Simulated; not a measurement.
With plane-wave PAW LDA, Li in the bcc (W type) structure (Im-3m) relaxes to a = 3.362 Å.

Electronic character: metallic (no gap).

An equation-of-state fit gives a bulk modulus of 151 kbar. The relaxed-ion elastic constants in GPa are C11 = 15.9, C12 = 14.7, C44 = 11.3.

Measured, for comparison: a (Å) 3.449 [static lattice; 0 K; as given in Gábor I. Csonka, John P. Perdew, Adrienn Ruzsinszky et al., Physical Review B (2009), arXiv:0903.4037] against 3.362; B₀ (GPa) 13.8 [static lattice; 0 K; as given in H. Levämäki, M. P. J. Punkkinen, K. Kokko et al., Physical Review B (2014), arXiv:1402.3671] against 15.1; C11 (GPa) 14.7 [temperature not stated; as given in arXiv:1601.06701] against 15.9. The calculation is for a static lattice.

The LDA relaxation kept the symmetry of its start. As this level gives no gap, shear constants depend on the k-mesh and smearing (Fermi–Dirac, 0.1 eV here).

Potentials: the later of the program's two PAW sets.
